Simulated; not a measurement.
# CH3+ (singlet): correlated methods under varied settings at distance C1–H4 = 1.093 Å

Aim: run CH3+ (singlet) at one geometry under a spread of methods and options, and see what each costs and gives.

Method: the settings change from run to run; program: unnamed code, Gaussian basis.

13 further runs of the same task are left out: 6 that didn't finish, 7 set aside as unsound or not needed.

## (1) The system

The geometry derives from a PBE0/def2-TZVP stationary point (not a proven minimum). One bond is set to the value named and the two fragments are kept rigid.

4 atoms, charge 1, spin multiplicity 1.

Atoms are counted from 1 here; the program's logs count them from 0.

Bond lengths: C1–H2 1.093 Å, C1–H3 1.093 Å, C1–H4 1.093 Å. Angles: H2–C1–H3 120.0°, H2–C1–H4 120.0°, H3–C1–H4 120.0°.

## (2) BCCD(T) on RHF/x2c-TZVPPall

Contents of in.yaml:

```yaml
crystal:
  periodic: [false, false, false]
  atoms:
    - {symbol: C, position_ang: [0.000000, 0.000000, 0.000000]}
    - {symbol: H, position_ang: [1.093152, 0.013897, -0.000233]}
    - {symbol: H, position_ang: [-0.558612, 0.939744, -0.002802]}
    - {symbol: H, position_ang: [-0.534540, -0.953642, 0.003036]}
basis:
  gaussian: {orbitals: x2c-TZVPPall}
total_charge: 1
magnetization: {spin_polarized: false}
correlation: {method: bccd_t, electrons: outside_noble_gas}
scf: {lower_state_search: off}
```

On the command line:

```
$ dft run in.yaml --threads 1 --pin off --events-out ev --progress --plain --max-ram 2393MiB
```

The program printed:

```text
Functional definition: HF
  name "HF"
  cite "Fock, Z. Phys. 61, 126 (1930) doi:10.1007/BF01340294"
  parent pbe
  exchange = exact_x
  correlation = 0
these checks for a lower state are left out or cut short: stability, starts, cluster_reference, orbital_swaps, neighbouring_geometries, increment
412 factors; integrals over basis functions are off by at most 1.3e-3 eV
mean field evaluation 1: about -1067.8156 eV, gradient 1.5e1 eV
mean field evaluation 2: about -1067.8153 eV, gradient 1.5e1 eV
mean field evaluation 4: about -1068.3991 eV, gradient 7.6e-1 eV
mean field evaluation 8: about -1068.4013 eV, gradient 4.3e-5 eV
mean field -1068.40130309 eV, -39.2630237000 hartree, gradient 2.4e-6 eV, S^2 0.000000; 0 other end points of the search recorded, 0 dependent functions left out
1 core orbitals not correlated: weight in the atoms' cores, before any rotation towards them, 1.000 or more for the frozen orbitals, at most 0.000 for the correlated occupied ones
reference -1068.40130309 eV, -39.2630237000 hartree; 3, 3 occupied and 69, 69 virtual orbitals, 412 factors
second order -3.57196871 eV of doubles, -0.00000000 eV of singles
cycle   1  -4.01898313 eV  change   -4.5e-1 eV  update   3.8e-2
cycle   2  -4.16399730 eV  change   -1.5e-1 eV  update   1.3e-2
cycle   3  -4.16956129 eV  change   -5.6e-3 eV  update   2.2e-3
cycle   4  -4.16905272 eV  change    5.1e-4 eV  update   5.1e-4
cycle   5  -4.16904708 eV  change    5.6e-6 eV  update   9.9e-5
cycle   6  -4.16903582 eV  change    1.1e-5 eV  update   2.1e-5
cycle   7  -4.16904254 eV  change   -6.7e-6 eV  update   6.8e-6
perturbative correction -0.08297718 eV, -0.0030493553 hartree
Total energy: -1072.65332282 eV, -39.4192825430 hartree
Relativity: scalar
Checks for a lower state left out: stability, starts, cluster_reference, orbital_swaps, neighbouring_geometries, increment
```

Run time: 0.75 s. Hardware: 1 thread of Intel Xeon Platinum 8488C, shared host.

From the report: correlation -4.2520 eV; largest double amplitude 0.05.

## (3) CISDTQ/6-31G

in.yaml, as its differences from that of step 2:

```diff
@@ -8,6 +8,4 @@
 basis:
-  gaussian: {orbitals: x2c-TZVPPall}
+  gaussian: {orbitals: 6-31G}
 total_charge: 1
-magnetization: {spin_polarized: false}
-correlation: {method: bccd_t, electrons: outside_noble_gas}
-scf: {lower_state_search: off}
+correlation: {active_space: {ras: {orbitals: [3, 0, 11], electrons: 6, max_holes: 4, max_particles: 4}, fixed_orbitals: true}}
```

Same command.

The program printed:

```text
Functional definition: HF
  name "HF"
  cite "Fock, Z. Phys. 61, 126 (1930) doi:10.1007/BF01340294"
  parent pbe
  exchange = exact_x
  correlation = 0
223 factors; integrals over basis functions are off by at most 2.9e-4 eV
mean field evaluation 1: about -1066.8285 eV, gradient 1.1e1 eV
mean field evaluation 2: about -1066.8239 eV, gradient 1.1e1 eV
mean field evaluation 4: about -1067.1128 eV, gradient 4.6e-1 eV
mean field evaluation 8: about -1067.1134 eV, gradient 4.2e-7 eV
mean field -1067.11336986 eV, -39.2156930269 hartree, gradient 2.8e-6 eV, S^2 0.000000; 0 other end points of the search recorded, 0 dependent functions left out
reference -1067.11336986 eV, -39.2156930269 hartree; 4, 4 occupied and 11, 11 virtual orbitals, 223 factors
state -1069.40499165 eV, -39.2999085742 hartree
Total energy: -1069.40499165 eV, -39.2999085742 hartree
```

Run time: 0.42 s. Hardware: 1 thread of Intel Xeon Platinum 8488C, shared host.

From the report: 14,529 determinants.

## (4) CCSD on UHF/cc-pVDZ

in.yaml, as its differences from that of step 3:

```diff
@@ -8,4 +8,5 @@
 basis:
-  gaussian: {orbitals: 6-31G}
+  gaussian: {orbitals: cc-pVDZ}
 total_charge: 1
-correlation: {active_space: {ras: {orbitals: [3, 0, 11], electrons: 6, max_holes: 4, max_particles: 4}, fixed_orbitals: true}}
+magnetization: {spin_polarized: true, initial_magnetization: 0}
+correlation: {method: ccsd, electrons: all}
```

Launched as before.

The program printed:

```text
Functional definition: HF
  name "HF"
  cite "Fock, Z. Phys. 61, 126 (1930) doi:10.1007/BF01340294"
  parent pbe
  exchange = exact_x
  correlation = 0
259 factors; integrals over basis functions are off by at most 1.5e-3 eV
mean field evaluation 1: about -1067.2359 eV, gradient 8.7e0 eV
mean field evaluation 2: about -1067.2349 eV, gradient 8.7e0 eV
mean field evaluation 4: about -1067.6572 eV, gradient 4.1e-1 eV
mean field evaluation 8: about -1067.6584 eV, gradient 3.0e-7 eV
mean field evaluation 16: about -1067.6584 eV, gradient 3.8e-4 eV
mean field -1067.65841048 eV, -39.2357229004 hartree, gradient 6.3e-7 eV, S^2 0.000000; 1 other end points of the search recorded, 0 dependent functions left out
reference -1067.65841048 eV, -39.2357229004 hartree; 4, 4 occupied and 25, 25 virtual orbitals, 259 factors
second order -2.94687380 eV of doubles, -0.00000000 eV of singles
cycle   1  -3.42969629 eV  change   -4.8e-1 eV  update   3.9e-2
cycle   2  -3.58280707 eV  change   -1.5e-1 eV  update   1.3e-2
cycle   3  -3.58764340 eV  change   -4.8e-3 eV  update   2.1e-3
cycle   4  -3.58784854 eV  change   -2.1e-4 eV  update   2.6e-4
cycle   5  -3.58780973 eV  change    3.9e-5 eV  update   6.7e-5
cycle   6  -3.58781356 eV  change   -3.8e-6 eV  update   1.9e-5
cycle   7  -3.58781865 eV  change   -5.1e-6 eV  update   5.7e-6
Total energy: -1071.24622914 eV, -39.3675728040 hartree
```

Run time: 0.24 s. Hardware: 1 thread of Intel Xeon Platinum 8488C, shared host.

From the report: ⟨S²⟩ of the determinant 0.000 (pure singlet: 0.00); correlation -3.5878 eV; T1 0.004; largest double amplitude 0.06.

## (5) CCSD(T) on UHF/6-31++G**

in.yaml, as its differences from that of step 4:

```diff
@@ -8,5 +8,7 @@
 basis:
-  gaussian: {orbitals: cc-pVDZ}
+  gaussian: {orbitals: "6-31++G**"}
 total_charge: 1
 magnetization: {spin_polarized: true, initial_magnetization: 0}
-correlation: {method: ccsd, electrons: all}
+hamiltonian: {pseudopotentials: {relativity: scalar}}
+correlation: {method: ccsd_t, electrons: all}
+accuracy: high
```

The command is unchanged.

The program printed:

```text
Functional definition: HF
  name "HF"
  cite "Fock, Z. Phys. 61, 126 (1930) doi:10.1007/BF01340294"
  parent pbe
  exchange = exact_x
  correlation = 0
753 factors; integrals over basis functions are off by at most 2.9e-9 eV
mean field evaluation 1: about -1067.4395 eV, gradient 1.1e1 eV
mean field evaluation 2: about -1067.4396 eV, gradient 1.1e1 eV
mean field evaluation 4: about -1068.0673 eV, gradient 4.7e-1 eV
mean field evaluation 8: about -1068.0690 eV, gradient 1.0e-5 eV
mean field evaluation 16: about -1068.0690 eV, gradient 5.6e-9 eV
mean field -1068.06898886 eV, -39.2508113775 hartree, gradient 5.6e-9 eV, S^2 0.000000; 0 other end points of the search recorded, 0 dependent functions left out
reference -1068.06898886 eV, -39.2508113775 hartree; 4, 4 occupied and 33, 33 virtual orbitals, 753 factors
second order -3.13892421 eV of doubles, -0.00000000 eV of singles
cycle   1  -3.58578539 eV  change   -4.5e-1 eV  update   3.7e-2
cycle   2  -3.72343855 eV  change   -1.4e-1 eV  update   1.2e-2
cycle   3  -3.72773399 eV  change   -4.3e-3 eV  update   1.8e-3
cycle   4  -3.72774068 eV  change   -6.7e-6 eV  update   2.8e-4
cycle   5  -3.72770931 eV  change    3.1e-5 eV  update   9.4e-5
cycle   6  -3.72773610 eV  change   -2.7e-5 eV  update   3.1e-5
cycle   7  -3.72773996 eV  change   -3.9e-6 eV  update   8.6e-6
cycle   8  -3.72773879 eV  change    1.2e-6 eV  update   2.0e-6
cycle   9  -3.72773871 eV  change    8.6e-8 eV  update   4.1e-7
cycle  10  -3.72773873 eV  change   -2.2e-8 eV  update   1.0e-7
cycle  11  -3.72773873 eV  change    4.5e-9 eV  update   2.8e-8
cycle  12  -3.72773872 eV  change    1.1e-8 eV  update   1.3e-8
cycle  13  -3.72773872 eV  change   -1.7e-9 eV  update   8.7e-9
cycle  14  -3.72773854 eV  change    1.8e-7 eV  update   5.3e-8
cycle  15  -3.72773851 eV  change    3.0e-8 eV  update   1.3e-8
cycle  16  -3.72773850 eV  change    5.0e-9 eV  update   3.3e-9
cycle  17  -3.72773850 eV  change  -8.5e-12 eV  update   1.1e-9
cycle  18  -3.72773850 eV  change  -3.3e-11 eV  update  4.1e-10
perturbative correction -0.05491107 eV, -0.0020179445 hartree
Total energy: -1071.85163843 eV, -39.3898211852 hartree
Relativity: scalar
```

Run time: 0.96 s. Hardware: 1 thread of Intel Xeon Platinum 8488C, shared host.

From the report: ⟨S²⟩ of the determinant 0.000 (pure singlet: 0.00); correlation -3.7826 eV; T1 0.004; largest double amplitude 0.06.

## (6) CCSD(T) on UHF/6-31++G**

in.yaml, as its differences from that of step 5:

```diff
@@ -8,7 +8,7 @@
 basis:
-  gaussian: {orbitals: "6-31++G**"}
+  gaussian: {orbitals: "6-31++G**", point_charges: [{charge: -0.50, position_ang: [5.612, 0.789, 0.279]}]}
 total_charge: 1
 magnetization: {spin_polarized: true, initial_magnetization: 0}
-hamiltonian: {pseudopotentials: {relativity: scalar}}
-correlation: {method: ccsd_t, electrons: all}
+correlation: {method: ccsd_t, electrons: outside_noble_gas}
 accuracy: high
+output: {forces: true}
```

The command is unchanged.

The program printed:

```text
Functional definition: HF
  name "HF"
  cite "Fock, Z. Phys. 61, 126 (1930) doi:10.1007/BF01340294"
  parent pbe
  exchange = exact_x
  correlation = 0
753 factors; integrals over basis functions are off by at most 2.9e-9 eV
mean field evaluation 1: about -1068.3359 eV, gradient 1.1e1 eV
mean field evaluation 2: about -1068.3361 eV, gradient 1.1e1 eV
mean field evaluation 4: about -1068.9643 eV, gradient 4.7e-1 eV
mean field evaluation 8: about -1068.9660 eV, gradient 1.1e-5 eV
mean field -1068.96596178 eV, -39.2837745241 hartree, gradient 1.1e-8 eV, S^2 0.000000; 0 other end points of the search recorded, 0 dependent functions left out
1 core orbitals not correlated: weight in the atoms' cores, before any rotation towards them, 1.000 or more for the frozen orbitals, at most 0.000 for the correlated occupied ones
reference -1068.96596178 eV, -39.2837745241 hartree; 3, 3 occupied and 33, 33 virtual orbitals, 753 factors
second order -3.01221150 eV of doubles, -0.00000000 eV of singles
cycle   1  -3.45987550 eV  change   -4.5e-1 eV  update   3.7e-2
cycle   2  -3.59837822 eV  change   -1.4e-1 eV  update   1.2e-2
cycle   3  -3.60282913 eV  change   -4.5e-3 eV  update   1.8e-3
cycle   4  -3.60283047 eV  change   -1.3e-6 eV  update   2.8e-4
cycle   5  -3.60279681 eV  change    3.4e-5 eV  update   9.6e-5
cycle   6  -3.60282416 eV  change   -2.7e-5 eV  update   3.2e-5
cycle   7  -3.60282851 eV  change   -4.3e-6 eV  update   8.8e-6
cycle   8  -3.60282712 eV  change    1.4e-6 eV  update   2.0e-6
cycle   9  -3.60282701 eV  change    1.1e-7 eV  update   4.1e-7
cycle  10  -3.60282703 eV  change   -1.9e-8 eV  update   1.1e-7
cycle  11  -3.60282707 eV  change   -4.5e-8 eV  update   3.9e-8
cycle  12  -3.60282708 eV  change   -1.3e-8 eV  update   2.1e-8
cycle  13  -3.60282706 eV  change    2.2e-8 eV  update   1.4e-8
cycle  14  -3.60282707 eV  change   -1.2e-8 eV  update   1.1e-8
cycle  15  -3.60282686 eV  change    2.1e-7 eV  update   5.2e-8
cycle  16  -3.60282683 eV  change    3.2e-8 eV  update   1.4e-8
cycle  17  -3.60282683 eV  change    2.8e-9 eV  update   3.7e-9
cycle  18  -3.60282683 eV  change   1.5e-10 eV  update   1.6e-9
cycle  19  -3.60282683 eV  change  -1.6e-11 eV  update  5.9e-10
perturbative correction -0.05325738 eV, -0.0019571728 hartree
the calculation of the forces begins
mean field evaluation 16: about -1068.9663 eV, gradient 8.5e-3 eV
Total energy: -1072.62204598 eV, -39.4181331406 hartree
Atom 0 at     0.000000     0.000000     0.000000 Å, force     0.084724     0.008055     0.005923 eV/Å
Atom 1 at     1.093152     0.013897    -0.000233 Å, force    -0.072153     0.015055     0.003691 eV/Å
Atom 2 at    -0.558612     0.939744    -0.002802 Å, force     0.113704    -0.170196     0.001672 eV/Å
Atom 3 at    -0.534540    -0.953642     0.003036 Å, force     0.103372     0.180736     0.000622 eV/Å
Dipole moment:     0.023695     0.002726     0.000505 e Å
```

Wall time 2.1 s (1 thread of Intel Xeon Platinum 8488C, shared host).

From the report: ⟨S²⟩ of the determinant 0.000 (pure singlet: 0.00); correlation -3.6561 eV; T1 0.004; largest double amplitude 0.06.

(Continued in part 2 of 2.)
